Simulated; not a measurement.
## Property card for LiTaO$_{3}$

LiTaO3:
```
CELL_PARAMETERS angstrom
      2.56942     1.48345     4.58867
     -2.56942     1.48345     4.58867
      0.00000    -2.96691     4.58867
ATOMIC_POSITIONS crystal
  Li 0.28213 0.28213 0.28213
  Li 0.78213 0.78213 0.78213
  Ta 0.99905 0.99905 0.99905
  Ta 0.49905 0.49905 0.49905
  O  0.61726 0.22519 0.86456
  O  0.22519 0.86456 0.61726
  O  0.86456 0.61726 0.22519
  O  0.11726 0.36456 0.72519
  O  0.72519 0.11726 0.36456
  O  0.36456 0.72519 0.11726
```

Space group R3c (No. 161); conventional cell a = 5.1388 Å, b = 5.1388 Å, c = 13.7660 Å, α = 90.00°, β = 90.00°, γ = 120.00°.

Method: PBEsol in a plane-wave PAW code. Structure relaxed to zero pressure with the same functional. Other levels are named where they apply.

**Cell and energy**

| Quantity | Value |
|---|---|
| Volume per atom | 10.49 Å³ |
| Density | 7.47 g/cm³ |
| Formation energy from the elements (no fitted shifts) | -2.73 eV/atom |

**Electronic structure**

| Item | Value |
|---|---|
| Band gap | 3.79 eV (indirect) |
| Valence-band maximum | off the standard path, at k = (0.135, 0.167, 0.177) in fractions of the reciprocal vectors |
| Conduction-band minimum | at Γ |
| Smallest direct gap on the standard path | 3.82 eV |
| Electron effective mass, band 1 of 2 at the edge | 2.3 along x, 0.57 along z (mₑ) |
| Electron effective mass, band 2 of 2 at the edge | 1.1 along x, 0.57 along z (mₑ) |
| HSE06 gap on the PBEsol cell | 5.37 eV |
| Gap with spin–orbit coupling | 3.67 eV |

**Mechanics**

| Property | Result |
|---|---|
| Bulk modulus (Birch–Murnaghan fit) | 122 GPa |
| Pressure derivative B′ | 5.3 |
| Elastic constants (relaxed ions, GPa) | C11 = 231, C12 = 50.2, C13 = 82.8, C14 = -10.2, C33 = 273, C44 = 94.0 |
| Mechanical stability | stable (all eigenvalues of C positive) |
| Hill bulk and shear moduli | 128 and 89.7 GPa |
| Young's modulus | 218 GPa |
| Poisson's ratio | 0.22 |
| Debye temperature from the elastic constants | 521 K |
| Piezoelectric stress constants (proper, relaxed ions, C/m²) | e15 = e24 = 2.72, e16 = e21 = -2.03, e22 = 2.03, e31 = e32 = -0.13, e33 = 1.58 |

**Dielectric response**

| Item | Value |
|---|---|
| Electronic dielectric constant ε∞ (DFPT) | 5.06 (xx = yy), 5.18 (zz) |
| Born charges (a third of the trace) | Li +1.12, Ta +7.31, O -2.81 e |
| Largest static χ(2) component | 35 pm/V |

Measured values beside these (the calculation is for a static lattice, so differences also hold thermal and zero-point effects unless the basis says static lattice):

| quantity | measured | PBEsol | basis and source |
|---|---|---|---|
| gap (eV) | 3.93 | 3.79 (3.67 with spin–orbit coupling); HSE06 5.37 | experimental column, as cited; temperature not stated; as given in arXiv:1204.4024 |
| ΔH_f (eV/atom) | -2.94 | -2.73 | room temperature; 298 K; as given in Amanda Wang, Ryan Kingsbury, Matthew McDermott et al., Scientific Reports (2021), doi:10.1038/s41598-021-94550-5 |

Symmetry was held in the PBEsol relaxation. The run is not spin-polarised. Signs of piezoelectric constants follow the polarity of the cell as given. The references are the lowest solids computed at this level, not always the standard phases (solids in place of the gases). Spin–orbit coupling is left out wherever it is not named.

Potentials: the earlier of the program's two PAW sets. The files were generated under PBE; for other functionals the program regenerates the frozen cores, and for LDA and PBEsol the local potential too.
